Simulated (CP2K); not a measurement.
# C3H5N (isocyanoethane), step by step

Wanted: a structure relaxation (AM1), then vibrational wavenumbers of C3H5N (isocyanoethane). 

The results are computed with CP2K 2026.2.

6 further runs of the same task are left out: 3 that didn't finish, 3 set aside as unsound or not needed.

**What was measured.**

From CRC Handbook of Chemistry and Physics, for the gas at 298.15 K: heat of formation 33.9 kcal/mol.

How close the calculation comes is told below.

### 1 The structure to begin with

C3H5N: 9 atoms, total charge 0, spin state singlet. SMILES: `[C-]#[N+]CC`. The shape is that of a GFN2-xTB optimisation. The run starts from this shape.

Bond lengths: C1–N2 1.162 Å, N2–C3 1.401 Å, C3–C4 1.526 Å, C3–H5 1.096 Å, C3–H6 1.096 Å, C4–H7 1.088 Å, C4–H8 1.088 Å, C4–H9 1.087 Å. Some angles: C1–N2–C3 178.6°, N2–C3–C4 110.9°, N2–C3–H5 108.1°, N2–C3–H6 108.1°, C4–C3–H5 110.5°, C4–C3–H6 110.5°, C3–C4–H7 110.4°, C3–C4–H8 110.3°, C3–C4–H9 109.7°, H5–C3–H6 108.7°.

### 2 A geometry optimisation at AM1 (run 1)

File mol.inp:

```
&GLOBAL
 PROJECT_NAME mol
 RUN_TYPE GEO_OPT
 PRINT_LEVEL LOW
&END GLOBAL

&FORCE_EVAL
 METHOD QS
 &DFT
  &QS
   METHOD AM1
   EPS_DEFAULT 1.0E-10
   &SE
    &COULOMB
     CUTOFF [angstrom] 50
     RC_RANGE [angstrom] 0
    &END COULOMB
    &EXCHANGE
     CUTOFF [angstrom] 50
     RC_RANGE [angstrom] 0
    &END EXCHANGE
   &END SE
  &END QS
  &POISSON
   PERIODIC NONE
   POISSON_SOLVER ANALYTIC
  &END POISSON
  &SCF
   SCF_GUESS ATOMIC
   EPS_SCF 1.0E-07
   MAX_SCF 150
   ADDED_MOS 4
   &DIAGONALIZATION
    ALGORITHM STANDARD
   &END DIAGONALIZATION
   &MIXING
    METHOD DIRECT_P_MIXING
    ALPHA 0.4
   &END MIXING
  &END SCF
  &PRINT
   &MOMENTS
    PERIODIC F
    REFERENCE COM
    MAX_MOMENT 1
   &END MOMENTS
   &MULLIKEN OFF
   &END MULLIKEN
   &HIRSHFELD OFF
   &END HIRSHFELD
  &END PRINT
 &END DFT
 &SUBSYS
  &CELL
   ABC 14.8 15 15.8
   PERIODIC NONE
  &END CELL
  &COORD
   C      8.776675     7.531810     6.018130
   N      8.412935     7.748590     7.100370
   C      7.951725     7.984900     8.401640
   C      6.839205     7.006910     8.770240
   H      8.799545     7.877610     9.087200
   H      7.587805     9.017020     8.451540
   H      7.202095     5.982980     8.716230
   H      6.000455     7.112830     8.085660
   H      6.495985     7.205940     9.781870
  &END COORD
 &END SUBSYS
&END FORCE_EVAL

&MOTION
 &GEO_OPT
  OPTIMIZER BFGS
  MAX_ITER 100
  MAX_FORCE 1.0E-04
  RMS_FORCE 6.7E-05
 &END GEO_OPT
 &PRINT
  &TRAJECTORY
   &EACH
    GEO_OPT 1
   &END EACH
  &END TRAJECTORY
  &FORCES ON
   &EACH
    GEO_OPT 1
   &END EACH
  &END FORCES
  &RESTART OFF
  &END RESTART
  &RESTART_HISTORY OFF
  &END RESTART_HISTORY
 &END PRINT
&END MOTION
```

Run with:

```bash
$ OMP_NUM_THREADS=1 cp2k.psmp -i mol.inp > mol.out 2>&1
```

Output:

```text
CP2K| version string:                                       CP2K version 2026.2
 CP2K| Input file name                                                   mol.inp

 GLOBAL| Basis set file name                                           BASIS_SET
 GLOBAL| Potential file name                                           POTENTIAL
 GLOBAL| Coordinate file name                                      __STD_INPUT__
 GLOBAL| Method name                                                        CP2K
 GLOBAL| Project name                                                        mol
 GLOBAL| Run type                                                        GEO_OPT
 GLOBAL| FFT library                                                       FFTW3
 GLOBAL| Diagonalization library                                       ScaLAPACK
 GLOBAL| Global print level                                                  LOW
 GLOBAL| Total number of message passing processes                             1
 GLOBAL| Number of threads for this process                                    1
 GLOBAL| CPU model name                                                  UNKNOWN

 GENERATE|  Preliminary Number of Bonds generated:                             0
 GENERATE|  Achieved consistency in connectivity generation.

                                   2008 - 2015

 SEMIEMPIRICAL|                             Coulomb Integral cutoff/taper values
 SEMIEMPIRICAL| Cutoff [a.u.]                                             94.486
 SEMIEMPIRICAL| Taper  [a.u.]                                             94.486
 SEMIEMPIRICAL| Range  [a.u.]                                              0.000

 SEMIEMPIRICAL|                            Exchange Integral cutoff/taper values
 SEMIEMPIRICAL| Cutoff [a.u.]                                             94.486
 SEMIEMPIRICAL| Taper  [a.u.]                                             94.486
 SEMIEMPIRICAL| Range  [a.u.]                                              0.000

 TOTAL NUMBERS AND MAXIMUM NUMBERS

  Total number of            - Atomic kinds:                                   3
                             - Atoms:                                          9
                             - Shell sets:                                    13
                             - Shells:                                        13
                             - Primitive Cartesian functions:                 78
                             - Cartesian basis functions:                     21
                             - Spherical basis functions:                     21

  Maximum angular momentum of the orbital basis functions:                     1

 SCF PARAMETERS         Density guess:                                    ATOMIC
                        --------------------------------------------------------
                        max_scf:                                             150
                        max_scf_history:                                       0
                        max_diis:                                              4
                        --------------------------------------------------------
                        eps_scf:                                        1.00E-07
                        eps_scf_history:                                0.00E+00
                        eps_diis:                                       1.00E-01
                        eps_eigval:                                     1.00E-05
                        --------------------------------------------------------
                        level_shift [a.u.]:                             0.000000
                        added MOs                                         4    0
                        --------------------------------------------------------
                        Mixing method:                           DIRECT_P_MIXING
                        --------------------------------------------------------
                        No outer SCF

 BFGS| Use rational function optimization for step estimation:                NO
 BFGS| Use model Hessian for initial guess:                                  YES
 BFGS| Restart Hessian:                                                       NO
 BFGS| Trust radius:                                                       0.472

 *******************************************************************************
 ***                     STARTING GEOMETRY OPTIMIZATION                      ***
 ***                                   BFGS                                  ***
 *******************************************************************************

 Extrapolation method: initial_guess

 Number of electrons:                                                         22
 Number of occupied orbitals:                                                 11
 Number of molecular orbitals:                                                15

 Number of orbital functions:                                                 21
 Number of independent orbital functions:                                     21

 SCF WAVEFUNCTION OPTIMIZATION

[... 30 lines left out ...]
  Heat of formation [kcal/mol]:                                47.65358325368499
[... 4 lines left out ...]
 SE_DIPOLE| Derivative [a.u.]       0.00000000       0.00000000       0.00000000
[... 48 lines left out ...]
  Total energy [eV]:                                         -658.31743855466652
[... 6 lines left out ...]
 SE_DIPOLE| Moment [Debye]          1.11677101      -0.32076835      -2.70457309
[... 18 lines left out ...]
 OPT| Maximum step size is converged                                          NO
[... 7 lines left out ...]
 OPT| Maximum gradient is converged                                           NO
[... 37 lines left out ...]
  *** SCF run converged in    12 steps ***
[... 12 lines left out ...]
 SE_DIPOLE| Moment [a.u.]           0.43004150      -0.13923202      -1.06860266
[... 18 lines left out ...]
 OPT| Convergence limit for maximum step size                       0.0030000000
[... 7 lines left out ...]
 OPT| Convergence limit for maximum gradient                        0.0001000000
[... 23 lines left out ...]
  Step     Update method      Time    Convergence         Total energy    Change
[... 27 lines left out ...]
 SE_DIPOLE| Dipole type                                             non-periodic
[... 9 lines left out ...]
 OPT| Total energy [hartree]                                      -24.1932397743
[... 14 lines left out ...]
 OPT| RMS step size is converged                                              NO
[... 7 lines left out ...]
 OPT| RMS gradient is converged                                               NO
[... 43 lines left out ...]
  Heat of formation [kcal/mol]:                                44.54482483910239
[... 4 lines left out ...]
 SE_DIPOLE| Derivative [a.u.]       0.00000000       0.00000000       0.00000000
[... 20 lines left out ...]
 OPT| Convergence limit for RMS step size                           0.0015000000
[... 7 lines left out ...]
 OPT| Convergence limit for RMS gradient                            0.0000670000
[... 41 lines left out ...]
  Total energy [eV]:                                         -658.33718850576497
[... 6 lines left out ...]
 SE_DIPOLE| Moment [Debye]          1.14623624      -0.29512233      -2.71287041
[... 18 lines left out ...]
 OPT| Maximum step size is converged                                          NO
[... 7 lines left out ...]
 OPT| Maximum gradient is converged                                           NO
[... 37 lines left out ...]
  *** SCF run converged in    12 steps ***
[... 12 lines left out ...]
 SE_DIPOLE| Moment [a.u.]           0.45244372      -0.11493402      -1.06861746
[... 18 lines left out ...]
 OPT| Convergence limit for maximum step size                       0.0030000000
[... 7 lines left out ...]
 OPT| Convergence limit for maximum gradient                        0.0001000000
[... 23 lines left out ...]
  Step     Update method      Time    Convergence         Total energy    Change
[... 24 lines left out ...]
 SE_DIPOLE| Dipole type                                             non-periodic
[... 9 lines left out ...]
 OPT| Total energy [hartree]                                      -24.1934815094
[... 14 lines left out ...]
 OPT| RMS step size is converged                                              NO
[... 7 lines left out ...]
 OPT| RMS gradient is converged                                               NO
[... 40 lines left out ...]
  Heat of formation [kcal/mol]:                                44.44996830179954
[... 4 lines left out ...]
 SE_DIPOLE| Derivative [a.u.]       0.00000000       0.00000000       0.00000000
[... 20 lines left out ...]
 OPT| Convergence limit for RMS step size                           0.0015000000
[... 7 lines left out ...]
 OPT| Convergence limit for RMS gradient                            0.0000670000
[... 39 lines left out ...]
  Total energy [eV]:                                         -658.33812898039037
[... 1 line left out ...]
  Atomic reference energy [eV]:                               660.26565885019113
  Heat of formation [kcal/mol]:                                44.44989828171121

 SE_DIPOLE| Dipole type                                             non-periodic
 SE_DIPOLE| Moment [a.u.]           0.45258486      -0.11604182      -1.07024439
 SE_DIPOLE| Moment [Debye]          1.15035587      -0.29494887      -2.72028965
 SE_DIPOLE| Derivative [a.u.]       0.00000000       0.00000000       0.00000000

 ENERGY| Total FORCE_EVAL ( QS ) energy [hartree]            -24.193482126847883

 OPT| **************************************************************************
 OPT| Step number                                                              9
 OPT| Optimization method                                                   BFGS
 OPT| Total energy [hartree]                                      -24.1934821268
 OPT| Effective energy change [hartree]                            -0.0000001116
 OPT| Predicted energy change [hartree]                            -0.0000001107
 OPT| Scaling factor                                                0.0000000000
 OPT| Step size                                                     0.0009719134
 OPT| Trust radius                                                  0.4724315332
 OPT| Decrease in energy                                                     YES
 OPT| Used time [s]                                                        0.014
 OPT|
 OPT| Maximum step size                                             0.0009719134
 OPT| Convergence limit for maximum step size                       0.0030000000
 OPT| Maximum step size is converged                                         YES
 OPT|
 OPT| RMS step size                                                 0.0003462636
 OPT| Convergence limit for RMS step size                           0.0015000000
 OPT| RMS step size is converged                                             YES
 OPT|
 OPT| Maximum gradient                                              0.0000736945
 OPT| Convergence limit for maximum gradient                        0.0001000000
 OPT| Maximum gradient is converged                                          YES
 OPT|
 OPT| RMS gradient                                                  0.0000193385
 OPT| Convergence limit for RMS gradient                            0.0000670000
 OPT| RMS gradient is converged                                              YES
 OPT| **************************************************************************
 OPT| Estimated peak process memory after this step [MiB]                    139

 *******************************************************************************
 ***                    GEOMETRY OPTIMIZATION COMPLETED                      ***
 *******************************************************************************

 write_final_structure: Optimization converged, writing XYZ file gladly:
  mol-FINAL-1_9.xyz

 write_final_structure: Optimization converged, writing CIF file gladly:
  mol-FINAL-1_9.cif

 write_final_structure: Done!

                    Reevaluating energy at the minimum

 Extrapolation method: ASPC

 Number of electrons:                                                         22
 Number of occupied orbitals:                                                 11
 Number of molecular orbitals:                                                15

 Number of orbital functions:                                                 21
 Number of independent orbital functions:                                     21

 SCF WAVEFUNCTION OPTIMIZATION

  Step     Update method      Time    Convergence         Total energy    Change
  ------------------------------------------------------------------------------
     1 P_Mix/Diag. 0.40E+00    0.0     0.00067630       -24.1934795500 -2.42E+01
     2 P_Mix/Diag. 0.40E+00    0.0     0.00052866       -24.1934802647 -7.15E-07
     3 DIIS/Diag.  0.75E-04    0.0     0.00073224       -24.1934808209 -5.56E-07
     4 DIIS/Diag.  0.22E-04    0.0     0.00003325       -24.1934821237 -1.30E-06
     5 DIIS/Diag.  0.40E-04    0.0     0.00002410       -24.1934821162  7.45E-09
     6 DIIS/Diag.  0.28E-04    0.0     0.00005513       -24.1934821218 -5.63E-09
     7 DIIS/Diag.  0.25E-06    0.0     0.00000060       -24.1934821268 -5.01E-09
     8 DIIS/Diag.  0.89E-07    0.0     0.00000022       -24.1934821268 -7.46E-13
     9 DIIS/Diag.  0.46E-07    0.0     0.00000012       -24.1934821268 -9.24E-14
    10 DIIS/Diag.  0.63E-07    0.0     0.00000003       -24.1934821268  1.42E-14

  *** SCF run converged in    10 steps ***

  Core-core repulsion energy [eV]:                           1312.82755602857787
  Core Hamiltonian energy [eV]:                             -1022.76336408424515
  Two-electron integral energy [eV]:                        -1896.80464184944435
  Electronic energy [eV]:                                   -1971.16568500896733

  Total energy [eV]:                                         -658.33812898038946

  Atomic reference energy [eV]:                               660.26565885019113
  Heat of formation [kcal/mol]:                                44.44989828173350

 SE_DIPOLE| Dipole type                                             non-periodic
 SE_DIPOLE| Moment [a.u.]           0.45258486      -0.11604190      -1.07024450
 SE_DIPOLE| Moment [Debye]          1.15035587      -0.29494907      -2.72028993
 SE_DIPOLE| Derivative [a.u.]       0.00000000       0.00000000       0.00000000

 ENERGY| Total FORCE_EVAL ( QS ) energy [hartree]            -24.193482126847798

 MEMORY| Estimated peak process memory [MiB]                                 139

 -------------------------------------------------------------------------------
 -                                                                             -
 -                                T I M I N G                                  -
 -                                                                             -
 -------------------------------------------------------------------------------
 SUBROUTINE                       CALLS  ASD         SELF TIME        TOTAL TIME
                                MAXIMUM       AVERAGE  MAXIMUM  AVERAGE  MAXIMUM
 CP2K                                 1  1.0    0.002    0.002    0.180    0.180
 cp_geo_opt                           1  2.0    0.000    0.000    0.175    0.175
 geoopt_bfgs                          1  3.0    0.002    0.002    0.175    0.175
 cp_eval_at                          11  4.0    0.001    0.001    0.166    0.166
 qs_energies                         11  5.9    0.000    0.000    0.153    0.153
 qs_forces                           10  5.0    0.001    0.001    0.153    0.153
 scf_env_do_scf                      11  6.9    0.000    0.000    0.136    0.136
 scf_env_do_scf_inner_loop          129  7.9    0.004    0.004    0.136    0.136
 qs_scf_new_mos                     129  8.9    0.001    0.001    0.093    0.093
 calculate_dm_sparse                139  9.9    0.000    0.000    0.063    0.063
 cp_dbcsr_plus_fm_fm_t              139 10.9    0.001    0.001    0.062    0.062
 dbcsr_multiply_generic             139 11.9    0.003    0.003    0.047    0.047
 rebuild_ks_matrix                  139  9.7    0.000    0.000    0.033    0.033
 build_se_fock_matrix               139 10.7    0.001    0.001    0.033    0.033
 qs_ks_update_qs_env                129  8.9    0.000    0.000    0.030    0.030
 -------------------------------------------------------------------------------

 -------------------------------------------------------------------------------
```

Run time: 0.38 s. Hardware: 1 thread of Arm Neoverse V2, shared host.

Steps, from the record of the run:

```
step  energy from the first frame kept (eV)  largest force (eV/Å)
   1                                 0.0000                0.6087
   2                                -0.0081                0.4178
   3                                -0.0141                0.1331
   4                                -0.0166                0.1007
   5                                -0.0198                0.1918
   6                                -0.0205                0.0743
   7                                -0.0207                0.0133
   8                                -0.0207                0.0084
   9                                -0.0207                0.0044
  10                                -0.0207                0.0044
```

After the run. Bond lengths: C1–N2 1.181 Å, N2–C3 1.405 Å, C3–C4 1.523 Å, C3–H5 1.131 Å, C3–H6 1.131 Å, C4–H7 1.116 Å, C4–H8 1.116 Å, C4–H9 1.117 Å. Some angles: C1–N2–C3 179.6°, N2–C3–C4 114.9°, N2–C3–H5 108.2°, N2–C3–H6 108.2°, C4–C3–H5 108.8°, C4–C3–H6 108.8°, C3–C4–H7 111.3°, C3–C4–H8 111.3°, C3–C4–H9 108.4°, H5–C3–H6 107.7°.

(Part 1 of 2 ends here.)
